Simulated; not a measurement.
According to DFT-r²SCAN with PAW potentials, Os in the hcp (Mg type) structure (P6_3/mmc) relaxes to a = 2.738 Å, c = 4.318 Å. Os has 12 nearest neighbours from 2.68 Å (anticuboctahedral).

Electronic character: metallic (no gap). Gap from r²SCAN with spin–orbit coupling: none (metallic).

An equation-of-state fit gives a bulk modulus of 427 GPa. The relaxed-ion elastic constants in GPa are C11 = 784, C12 = 237, C13 = 233, C33 = 883, C44 = 274. The elastic constants imply a Debye temperature near 483 K. The highest mode at Γ lies at 27.1 meV.

Measured, for comparison: V (Å³/atom) 13.85 [static lattice; 0 K; as given in K. Lejaeghere, V. Van Speybroeck, G. Van Oost et al., Critical reviews in solid state and materials sciences (2013), arXiv:1204.2733] against 14.01; B₀ (GPa) 425 [static lattice; 0 K; as given in Vázquez-Parga, Fernández-Martínez, Viñes, J. Chem. Theory Comput. (2023), doi:10.1021/acs.jctc.3c00612] against 427; C11 (GPa) 763 [0 K or low temperature; 0 K; as given in Zhong-Li Liu, Ya-Dong Wei, Xiao-Dong Xu et al., Computational Materials Science (2023), arXiv:2002.00005] against 784. The calculation is for a static lattice.

The r²SCAN relaxation kept the symmetry of its start; of distortions, only those at the zone centre were tested. No spin polarisation was allowed. As this level gives no gap, shear constants depend on the k-mesh and smearing (Fermi–Dirac, 0.1 eV here). Axis ratios of metals converge slowly with the k-mesh, so a and c are less sure than the volume. Spin–orbit coupling is left out wherever it is not named.

Potentials: the later of the program's two PAW sets.
